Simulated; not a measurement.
# CH4N2S: single points with varied inputs

How do the results and run time of CH4N2S respond when the settings are drawn wide?

Method: the settings change from run to run; program: unnamed code, Gaussian basis.

## 1. The relaxed structure

The geometry comes from an earlier relaxation with PBE0-D4 in a triple-zeta def2 set; it is a stationary point, not always the lowest conformer.

SMILES `NC(N)=S`, 8 atoms, charge 0, spin multiplicity 1.

Atoms are counted from 1 here; the program's logs count them from 0.

Bond lengths: N1–C2 1.355 Å, N1–H5 1.005 Å, N1–H6 1.007 Å, C2–N3 1.355 Å, C2–S4 1.656 Å, N3–H7 1.005 Å, N3–H8 1.007 Å. Angles: C2–N1–H5 115.6°, C2–N1–H6 120.3°, H5–N1–H6 117.1°, N1–C2–N3 114.9°, N1–C2–S4 122.5°, N3–C2–S4 122.5°, C2–N3–H7 115.6°, C2–N3–H8 120.3°, H7–N3–H8 117.1°.

As a file:

```xyz
8

N     0.1519    1.1172   -0.3222
C    -0.1997   -0.1907   -0.3568
N     0.1359   -0.9014    0.7467
S    -0.9805   -0.8693   -1.6501
H    -0.2086    1.6836   -1.0694
H     0.3221    1.5735    0.5588
H     0.0047   -1.8951    0.6796
H     0.8665   -0.5750    1.3575
```

## 2. HSE06/def2-SVP

This run has finite nuclei.

Input file in.yaml:

```yaml
crystal:
  periodic: [false, false, false]
  atoms:
    - {symbol: N, position_ang: [0.151892, 1.117232, -0.322204]}
    - {symbol: C, position_ang: [-0.199683, -0.190698, -0.356809]}
    - {symbol: N, position_ang: [0.135912, -0.901426, 0.746691]}
    - {symbol: S, position_ang: [-0.980529, -0.869312, -1.650071]}
    - {symbol: H, position_ang: [-0.208621, 1.683625, -1.069420]}
    - {symbol: H, position_ang: [0.322062, 1.573533, 0.558799]}
    - {symbol: H, position_ang: [0.004709, -1.895102, 0.679641]}
    - {symbol: H, position_ang: [0.866458, -0.574953, 1.357471]}
basis:
  gaussian: {orbitals: def2-SVP, nuclear_model: gaussian}
hamiltonian: {xc: {name: HSE06}}
```

On the command line:

```
dft run in.yaml --threads 2 --pin off --events-out ev --progress --plain --max-ram 4352MiB
```

Output:

```text
Functional definition: HSE06
  name "HSE06"
  cite "Heyd, Scuseria & Ernzerhof, J. Chem. Phys. 118, 8207 (2003) doi:10.1063/1.1564060"
  cite "Krukau, Vydrov, Izmaylov & Scuseria, J. Chem. Phys. 125, 224106 (2006) doi:10.1063/1.2404663"
  cite "Heyd & Scuseria, J. Chem. Phys. 120, 7274 (2004) doi:10.1063/1.1668634"
  cite "Ernzerhof & Perdew, J. Chem. Phys. 109, 3313 (1998) doi:10.1063/1.476928"
  cite "Perdew, Burke & Ernzerhof, Phys. Rev. Lett. 77, 3865 (1996) doi:10.1103/PhysRevLett.77.3865"
  parent pbe
  parameter a = 0.25
  parameter omega = 0.11/bohr
  # The whole range is PBE's own exchange, as in plane waves. The composition of these papers is wPBEh.
  exchange = pbe_x - a*pbe_x_sr(omega) + a*exact_x_sr(omega)
  correlation = pbe_c
942 factors; their error is unknown
69 factors; integrals over basis functions are off by at most 3.0e-7 eV
mean field evaluation 1: about -14897.0825 eV, gradient 5.3e1 eV
mean field evaluation 2: about -14892.4713 eV, gradient 6.8e1 eV
mean field evaluation 4: about -14902.6809 eV, gradient 3.4e0 eV
mean field evaluation 8: about -14902.7069 eV, gradient 1.9e-2 eV
mean field evaluation 16: about -14902.7485 eV, gradient 6.3e-5 eV
mean field -14902.74848268 eV, -547.6659052929 hartree, gradient 6.3e-5 eV, S^2 0.000000; 0 other end points of the search recorded, 0 dependent functions left out
reference -14902.74850944 eV, -547.6659062762 hartree; 20, 20 occupied and 60, 60 virtual orbitals, 942 factors
Total energy: -14902.74850944 eV, -547.6659062762 hartree
```

Run time: 1.1 s. Hardware: 2 threads of Arm Neoverse V1, shared host.

## 3. r2SCAN/6-31++G**

Set apart from the defaults: charge +1, multiplicity 2, high accuracy, the search for lower states set to light.

Changes to in.yaml since step 2:

```diff
@@ -12,3 +12,7 @@
 basis:
-  gaussian: {orbitals: def2-SVP, nuclear_model: gaussian}
-hamiltonian: {xc: {name: HSE06}}
+  gaussian: {orbitals: "6-31++G**"}
+total_charge: 1
+magnetization: {spin_polarized: true, initial_magnetization: 1}
+hamiltonian: {xc: {name: r2SCAN}}
+accuracy: high
+scf: {lower_state_search: light}
```

The command is unchanged.

Output, cut to the lines that bear on the results:

```text
Functional definition: r2SCAN
  name "r2SCAN"
  cite "Furness, Kaplan, Ning, Perdew & Sun, J. Phys. Chem. Lett. 11, 8208 (2020) doi:10.1021/acs.jpclett.0c02405"
  cite "Furness, Kaplan, Ning, Perdew & Sun, J. Phys. Chem. Lett. 11, 9248 (2020) doi:10.1021/acs.jpclett.0c03077"
  parent r2scan
[...]
2227 factors; integrals over basis functions are off by at most 3.8e-9 eV
[...]
mean field -14906.51775205 eV, -547.8044233873 hartree, gradient 4.8e-8 eV, S^2 0.755662; 4 other end points of the search recorded, 0 dependent functions left out
reference -14906.51776054 eV, -547.8044236993 hartree; 20, 19 occupied and 84, 85 virtual orbitals, 2227 factors
Total energy: -14906.51776054 eV, -547.8044236993 hartree
```

Wall time 25 s (2 threads of Arm Neoverse V1, shared host); peak memory 0.5 GiB.

⟨S²⟩ 0.756.

## 4. r2SCAN/x2c-TZVPPall

Set apart from the defaults: D3(BJ) with three-body dispersion.

Changes to in.yaml since step 3:

```diff
@@ -12,7 +12,4 @@
 basis:
-  gaussian: {orbitals: "6-31++G**"}
-total_charge: 1
-magnetization: {spin_polarized: true, initial_magnetization: 1}
-hamiltonian: {xc: {name: r2SCAN}}
-accuracy: high
-scf: {lower_state_search: light}
+  gaussian: {orbitals: x2c-TZVPPall}
+hamiltonian: {xc: {name: r2SCAN}, dispersion: d3bjatm}
+output: {forces: true}
```

The command is unchanged.

Output, cut to the lines that bear on the results:

```text
Functional definition: r2SCAN
  name "r2SCAN"
  cite "Furness, Kaplan, Ning, Perdew & Sun, J. Phys. Chem. Lett. 11, 8208 (2020) doi:10.1021/acs.jpclett.0c02405"
  cite "Furness, Kaplan, Ning, Perdew & Sun, J. Phys. Chem. Lett. 11, 9248 (2020) doi:10.1021/acs.jpclett.0c03077"
  parent r2scan
[...]
1018 factors; their error is unknown
[...]
mean field -14948.72080851 eV, -549.3553571057 hartree, gradient 5.5e-5 eV, S^2 0.000000; 0 other end points of the search recorded, 0 dependent functions left out
[...]
reference -14948.72081762 eV, -549.3553574405 hartree; 20, 20 occupied and 171, 171 virtual orbitals, 1018 factors
Total energy: -14948.76388080 eV, -549.3569399833 hartree
Relativity: scalar
Atom 0 at     0.151892     1.117232    -0.322204 Å, force     0.105635     0.227457    -0.007838 eV/Å
Atom 1 at    -0.199683    -0.190698    -0.356809 Å, force    -0.097998    -0.085092    -0.162334 eV/Å
Atom 2 at     0.135912    -0.901426     0.746691 Å, force     0.023491    -0.115322     0.221769 eV/Å
Atom 3 at    -0.980529    -0.869312    -1.650071 Å, force    -0.072283    -0.062779    -0.119668 eV/Å
Atom 4 at    -0.208621     1.683625    -1.069420 Å, force    -0.012509     0.008226     0.009428 eV/Å
Atom 5 at     0.322062     1.573533     0.558799 Å, force     0.002139     0.027156     0.034106 eV/Å
Atom 6 at     0.004709    -1.895102     0.679641 Å, force     0.017134    -0.004257    -0.001929 eV/Å
Atom 7 at     0.866458    -0.574953     1.357471 Å, force     0.034391     0.004611     0.026468 eV/Å
Dipole moment:     0.488877     0.424875     0.809727 e Å
```

It took 4.6 s on 2 threads of Arm Neoverse V1, shared host.

Largest force 0.251 eV/Å, dipole 4.98 D.

## 5. BHLYP/6-31++G**

Set apart from the defaults: multiplicity 3, restricted open-shell orbitals, atoms shaken by 0.08 Å, density fitting with def2-universal-jkfit.

Input file in.yaml:

```yaml
crystal:
  periodic: [false, false, false]
  atoms:
    - {symbol: N, position_ang: [0.178833, 1.020848, -0.385171]}
    - {symbol: C, position_ang: [-0.210407, -0.138639, -0.303837]}
    - {symbol: N, position_ang: [0.188767, -0.857151, 0.664462]}
    - {symbol: S, position_ang: [-0.920855, -0.771575, -1.582729]}
    - {symbol: H, position_ang: [-0.376918, 1.676461, -0.998722]}
    - {symbol: H, position_ang: [0.129847, 1.635265, 0.601295]}
    - {symbol: H, position_ang: [-0.059640, -1.844236, 0.730592]}
    - {symbol: H, position_ang: [0.823949, -0.771343, 1.312920]}
basis:
  gaussian: {orbitals: "6-31++G**", fitting: {mean_field: def2-universal-jkfit}}
magnetization: {spin_polarized: false, initial_magnetization: 2}
hamiltonian: {xc: {name: BHLYP}}
output: {forces: true}
```

Same command.

Output, cut to the lines that bear on the results:

```text
Functional definition: BHLYP
  name "BHLYP"
  cite "Becke, J. Chem. Phys. 98, 1372 (1993) doi:10.1063/1.464304"
  cite "Becke, Phys. Rev. A 38, 3098 (1988) doi:10.1103/PhysRevA.38.3098"
  cite "Lee, Yang & Parr, Phys. Rev. B 37, 785 (1988) doi:10.1103/PhysRevB.37.785"
[...]
429 factors; integrals over basis functions are off by at most 2.3e-1 eV
[...]
mean field -14909.20612546 eV, -547.9032192876 hartree, gradient 1.7e-7 eV, S^2 2.000000; 6 other end points of the search recorded, 0 dependent functions left out
[...]
reference -14909.20631192 eV, -547.9032261401 hartree; 21, 19 occupied and 83, 85 virtual orbitals, 429 factors
Total energy: -14909.20631192 eV, -547.9032261401 hartree
Atom 0 at     0.178833     1.020848    -0.385171 Å, force     2.332681    13.500766     1.275227 eV/Å
Atom 1 at    -0.210407    -0.138639    -0.303837 Å, force    -1.912501    -3.302006    -0.037558 eV/Å
Atom 2 at     0.188767    -0.857151     0.664462 Å, force    -2.471442    -7.520993     2.071210 eV/Å
Atom 3 at    -0.920855    -0.771575    -1.582729 Å, force    -2.972523    -2.774982    -4.647856 eV/Å
Atom 4 at    -0.376918     1.676461    -0.998722 Å, force     0.997858    -1.221584     0.439516 eV/Å
Atom 5 at     0.129847     1.635265     0.601295 Å, force    -0.007090    -1.684320    -2.029467 eV/Å
Atom 6 at    -0.059640    -1.844236     0.730592 Å, force    -0.544008     0.869698    -0.526332 eV/Å
Atom 7 at     0.823949    -0.771343     1.312920 Å, force     4.577025     2.133421     3.455262 eV/Å
Dipole moment:     0.080493    -0.213908     0.236968 e Å
```

Run time: 13 s. Hardware: 2 threads of Arm Neoverse V1, shared host.

Largest force 13.760 eV/Å, dipole 1.58 D.

## 6. PBE0/def2-SVPD

Options: atoms shaken by 0.08 Å.

Input file in.yaml:

```yaml
crystal:
  periodic: [false, false, false]
  atoms:
    - {symbol: N, position_ang: [0.016092, 1.065646, -0.319402]}
    - {symbol: C, position_ang: [-0.146954, -0.248282, -0.481862]}
    - {symbol: N, position_ang: [0.200514, -0.914690, 0.808875]}
    - {symbol: S, position_ang: [-0.969984, -1.020689, -1.579813]}
    - {symbol: H, position_ang: [-0.270772, 1.573168, -0.972961]}
    - {symbol: H, position_ang: [0.251360, 1.587160, 0.661135]}
    - {symbol: H, position_ang: [0.003516, -1.924133, 0.591257]}
    - {symbol: H, position_ang: [0.919973, -0.600832, 1.299142]}
basis:
  gaussian: {orbitals: def2-SVPD}
hamiltonian: {xc: {name: PBE0}}
output: {forces: true}
```

The command is unchanged.

Output, cut to the lines that bear on the results:

```text
Functional definition: PBE0
  name "PBE0"
  cite "Adamo & Barone, J. Chem. Phys. 110, 6158 (1999) doi:10.1063/1.478522"
  cite "Perdew, Burke & Ernzerhof, Phys. Rev. Lett. 77, 3865 (1996) doi:10.1103/PhysRevLett.77.3865"
  parent pbe
[...]
1050 factors; their error is unknown
[...]
mean field -14901.94615453 eV, -547.6364202772 hartree, gradient 3.5e-5 eV, S^2 0.000000; 0 other end points of the search recorded, 0 dependent functions left out
[...]
reference -14901.94619027 eV, -547.6364215904 hartree; 20, 20 occupied and 99, 99 virtual orbitals, 1050 factors
Total energy: -14901.94619027 eV, -547.6364215904 hartree
Atom 0 at     0.016092     1.065646    -0.319402 Å, force     4.161288    -2.652944     9.159637 eV/Å
Atom 1 at    -0.146954    -0.248282    -0.481862 Å, force     1.267138     0.036519     7.083710 eV/Å
Atom 2 at     0.200514    -0.914690     0.808875 Å, force    -5.629709    -2.446243    -6.699099 eV/Å
Atom 3 at    -0.969984    -1.020689    -1.579813 Å, force    -1.184241    -1.406445    -2.792516 eV/Å
Atom 4 at    -0.270772     1.573168    -0.972961 Å, force    -3.098648     6.052739    -7.209178 eV/Å
Atom 5 at     0.251360     1.587160     0.661135 Å, force    -0.810893    -2.165902    -3.455524 eV/Å
Atom 6 at     0.003516    -1.924133     0.591257 Å, force     0.961422     1.260651     1.200798 eV/Å
Atom 7 at     0.919973    -0.600832     1.299142 Å, force     4.333643     1.321626     2.712172 eV/Å
Dipole moment:     0.417943     0.520698     0.572741 e Å
```

It took 2.2 s on 2 threads of Arm Neoverse V1, shared host.

Largest force 10.404 eV/Å, dipole 4.23 D.

## 7. revPBE0/6-31G

Set apart from the defaults: D3(BJ) with three-body dispersion, high accuracy.

Input file in.yaml:

```yaml
crystal:
  periodic: [false, false, false]
  atoms:
    - {symbol: N, position_ang: [0.151892, 1.117232, -0.322204]}
    - {symbol: C, position_ang: [-0.199683, -0.190698, -0.356809]}
    - {symbol: N, position_ang: [0.135912, -0.901426, 0.746691]}
    - {symbol: S, position_ang: [-0.980529, -0.869312, -1.650071]}
    - {symbol: H, position_ang: [-0.208621, 1.683625, -1.069420]}
    - {symbol: H, position_ang: [0.322062, 1.573533, 0.558799]}
    - {symbol: H, position_ang: [0.004709, -1.895102, 0.679641]}
    - {symbol: H, position_ang: [0.866458, -0.574953, 1.357471]}
basis:
  gaussian: {orbitals: 6-31G}
hamiltonian: {xc: {name: revPBE0}, dispersion: d3bjatm}
accuracy: high
```

Same command.

Output, cut to the lines that bear on the results:

```text
Functional definition: revPBE0
  name "revPBE0"
  cite "Zhang & Yang, Phys. Rev. Lett. 80, 890 (1998) doi:10.1103/PhysRevLett.80.890"
  cite "Adamo & Barone, J. Chem. Phys. 110, 6158 (1999) doi:10.1063/1.478522"
  cite "Perdew, Burke & Ernzerhof, Phys. Rev. Lett. 77, 3865 (1996) doi:10.1103/PhysRevLett.77.3865"
[...]
1247 factors; integrals over basis functions are off by at most 3.9e-9 eV
[...]
mean field -14911.92874588 eV, -548.0032737426 hartree, gradient 5.9e-8 eV, S^2 0.000000; 0 other end points of the search recorded, 0 dependent functions left out
reference -14911.92874810 eV, -548.0032738242 hartree; 20, 20 occupied and 28, 28 virtual orbitals, 1247 factors
Total energy: -14912.29385543 eV, -548.0166912712 hartree
```

It took 2.1 s on 2 threads of Arm Neoverse V1, shared host.

## 8. B3LYP/def2-TZVP

This run has coordinates scaled by 1.05.

Input file in.yaml:

```yaml
crystal:
  periodic: [false, false, false]
  atoms:
    - {symbol: N, position_ang: [0.159487, 1.173094, -0.338314]}
    - {symbol: C, position_ang: [-0.209667, -0.200233, -0.374649]}
    - {symbol: N, position_ang: [0.142708, -0.946497, 0.784026]}
    - {symbol: S, position_ang: [-1.029555, -0.912778, -1.732575]}
    - {symbol: H, position_ang: [-0.219052, 1.767806, -1.122891]}
    - {symbol: H, position_ang: [0.338165, 1.652210, 0.586739]}
    - {symbol: H, position_ang: [0.004945, -1.989857, 0.713623]}
    - {symbol: H, position_ang: [0.909780, -0.603700, 1.425344]}
basis:
  gaussian: {orbitals: def2-TZVP}
hamiltonian: {xc: {name: B3LYP}}
output: {forces: true}
```

The command is unchanged.

Output, cut to the lines that bear on the results:

```text
Functional definition: B3LYP
  name "B3LYP"
  cite "Stephens, Devlin, Chabalowski & Frisch, J. Phys. Chem. 98, 11623 (1994) doi:10.1021/j100096a001"
  cite "Becke, Phys. Rev. A 38, 3098 (1988) doi:10.1103/PhysRevA.38.3098"
  cite "Lee, Yang & Parr, Phys. Rev. B 37, 785 (1988) doi:10.1103/PhysRevB.37.785"
  cite "Vosko, Wilk & Nusair, Can. J. Phys. 58, 1200 (1980) doi:10.1139/p80-159"
[...]
937 factors; their error is unknown
[...]
mean field -14920.03395494 eV, -548.3011346818 hartree, gradient 5.4e-5 eV, S^2 0.000000; 0 other end points of the search recorded, 0 dependent functions left out
[...]
reference -14920.03417463 eV, -548.3011427554 hartree; 20, 20 occupied and 134, 134 virtual orbitals, 937 factors
Total energy: -14920.03417463 eV, -548.3011427554 hartree
Atom 0 at     0.159487     1.173094    -0.338314 Å, force    -0.784671    -0.633897     0.173650 eV/Å
Atom 1 at    -0.209667    -0.200233    -0.374649 Å, force     0.144467     0.125591     0.239265 eV/Å
Atom 2 at     0.142708    -0.946497     0.784026 Å, force     0.318662     0.228922    -0.945217 eV/Å
Atom 3 at    -1.029555    -0.912778    -1.732575 Å, force     1.154846     1.003681     1.912736 eV/Å
Atom 4 at    -0.219052     1.767806    -1.122891 Å, force     0.597215    -1.151036     1.464390 eV/Å
Atom 5 at     0.338165     1.652210     0.586739 Å, force    -0.409378    -0.889191    -1.639069 eV/Å
Atom 6 at     0.004945    -1.989857     0.713623 Å, force     0.302041     1.932427     0.024619 eV/Å
Atom 7 at     0.909780    -0.603700     1.425344 Å, force    -1.323182    -0.616497    -1.230374 eV/Å
Dipole moment:     0.484338     0.420931     0.802212 e Å
```

It took 2.6 s on 2 threads of Arm Neoverse V1, shared host; peak memory 0.28 GiB.

Largest force 2.449 eV/Å, dipole 4.93 D.

## 9. BLYP/aug-pcseg-2

This run has a grid of angular degree 23.

Input file in.yaml:

```yaml
crystal:
  periodic: [false, false, false]
  atoms:
    - {symbol: N, position_ang: [0.151892, 1.117232, -0.322204]}
    - {symbol: C, position_ang: [-0.199683, -0.190698, -0.356809]}
    - {symbol: N, position_ang: [0.135912, -0.901426, 0.746691]}
    - {symbol: S, position_ang: [-0.980529, -0.869312, -1.650071]}
    - {symbol: H, position_ang: [-0.208621, 1.683625, -1.069420]}
    - {symbol: H, position_ang: [0.322062, 1.573533, 0.558799]}
    - {symbol: H, position_ang: [0.004709, -1.895102, 0.679641]}
    - {symbol: H, position_ang: [0.866458, -0.574953, 1.357471]}
basis:
  gaussian: {orbitals: aug-pcseg-2, final_grid: {core_spheres: 8, valence_spheres: 7, degree: 23}}
hamiltonian: {xc: {name: BLYP}}
output: {forces: true}
```

Same command.

Output, cut to the lines that bear on the results:

```text
Functional definition: BLYP
  name "BLYP"
  cite "Becke, Phys. Rev. A 38, 3098 (1988) doi:10.1103/PhysRevA.38.3098"
  cite "Lee, Yang & Parr, Phys. Rev. B 37, 785 (1988) doi:10.1103/PhysRevB.37.785"
[...]
1142 factors; their error is unknown
[...]
mean field -14919.08151101 eV, -548.2661330131 hartree, gradient 4.1e-5 eV, S^2 0.000000; 0 other end points of the search recorded, 0 dependent functions left out
[...]
reference -14919.08189760 eV, -548.2661472197 hartree; 20, 20 occupied and 260, 260 virtual orbitals, 1142 factors
Total energy: -14919.08189760 eV, -548.2661472197 hartree
Atom 0 at     0.151892     1.117232    -0.322204 Å, force     0.241917     0.492685    -0.064468 eV/Å
Atom 1 at    -0.199683    -0.190698    -0.356809 Å, force    -0.084570    -0.073423    -0.140100 eV/Å
Atom 2 at     0.135912    -0.901426     0.746691 Å, force     0.008593    -0.275066     0.479410 eV/Å
Atom 3 at    -0.980529    -0.869312    -1.650071 Å, force    -0.408383    -0.354879    -0.676332 eV/Å
Atom 4 at    -0.208621     1.683625    -1.069420 Å, force    -0.085639     0.251085    -0.215670 eV/Å
Atom 5 at     0.322062     1.573533     0.558799 Å, force     0.073470     0.232228     0.298623 eV/Å
Atom 6 at     0.004709    -1.895102     0.679641 Å, force    -0.014185    -0.337872     0.050221 eV/Å
Atom 7 at     0.866458    -0.574953     1.357471 Å, force     0.268800     0.065241     0.268315 eV/Å
Dipole moment:     0.471437     0.409717     0.780839 e Å
```

It took 3.5 s on 2 threads of Arm Neoverse V1, shared host; peak memory 0.34 GiB.

Largest force 0.866 eV/Å, dipole 4.80 D.

## 10. B2PLYP/def2-TZVPP

Set apart from the defaults: charge +1, multiplicity 2.

Changes to in.yaml since step 9:

```diff
@@ -12,4 +12,5 @@
 basis:
-  gaussian: {orbitals: aug-pcseg-2, final_grid: {core_spheres: 8, valence_spheres: 7, degree: 23}}
-hamiltonian: {xc: {name: BLYP}}
-output: {forces: true}
+  gaussian: {orbitals: def2-TZVPP}
+total_charge: 1
+magnetization: {spin_polarized: true, initial_magnetization: 1}
+hamiltonian: {xc: {name: B2PLYP}}
```

Same command.

Output, cut to the lines that bear on the results:

```text
Functional definition: B2PLYP
  name "B2PLYP"
  cite "Grimme, J. Chem. Phys. 124, 034108 (2006) doi:10.1063/1.2148954"
  cite "Becke, Phys. Rev. A 38, 3098 (1988) doi:10.1103/PhysRevA.38.3098"
  cite "Lee, Yang & Parr, Phys. Rev. B 37, 785 (1988) doi:10.1103/PhysRevB.37.785"
[...]
1131 factors; integrals over basis functions are off by at most 1.1e-3 eV
[...]
mean field -14898.72818002 eV, -547.5181618949 hartree, gradient 5.6e-6 eV, S^2 0.758072; 4 other end points of the search recorded, 0 dependent functions left out
8 core orbitals not correlated: weight in the atoms' cores, before any rotation towards them, 1.000 or more for the frozen orbitals, at most 0.000 for the correlated occupied ones
reference -14898.72831223 eV, -547.5181667536 hartree; 12, 11 occupied and 171, 172 virtual orbitals, 1131 factors
second order -23.36920471 eV of doubles, -0.00000000 eV of singles
Total energy: -14905.03799750 eV, -547.7500434104 hartree
```

It took 23 s on 2 threads of Arm Neoverse V1, shared host; peak memory 0.52 GiB.

⟨S²⟩ 0.758.

## 11. All runs side by side

```tsv
level	charge	multiplicity	geometry	functions	energy (eV)	time
HSE06/def2-SVP	0	1	relaxed	80	-14902.749	1.1 s
r2SCAN/6-31++G**	1	2	relaxed	104	-14906.518	25 s
r2SCAN/x2c-TZVPPall	0	1	relaxed	191	-14948.764	4.6 s
BHLYP/6-31++G**	0	3	shaken	104	-14909.206	13 s
PBE0/def2-SVPD	0	1	shaken	119	-14901.946	2.2 s
revPBE0/6-31G	0	1	relaxed	48	-14912.294	2.1 s
B3LYP/def2-TZVP	0	1	scaled	154	-14920.034	2.6 s
BLYP/aug-pcseg-2	0	1	relaxed	280	-14919.082	3.5 s
B2PLYP/def2-TZVPP	1	2	relaxed	191	-14905.038	23 s
```

## 12. What came out

| quantity | value |
| --- | --- |
| runs | 9 |
| quickest | HSE06/def2-SVP, 1.1 s |
| slowest | r2SCAN/6-31++G**, 25 s |
| spread of total energies, same state and geometry | 46.0 eV |
| dipole, same state and geometry | 4.80 to 4.98 D |

What this shows: Run time spans a factor of 21, from HSE06/def2-SVP to r2SCAN/6-31++G**. The jobs differ in tasks and options as well as level. Total energies at one charge and spin differ by 46 eV between levels, so only differences within one level mean anything. Some of these runs are scalar-relativistic and others not, which shifts the totals of all-electron atoms past neon by eV; core potentials, where a basis has them, take the core out of the total altogether. At the PBE0-D4/def2-TZVP geometry and in the same state, runs without warnings or point charges leave forces up to 0.87 eV/Å (BLYP/aug-pcseg-2), against 10.4 eV/Å where the atoms were moved.
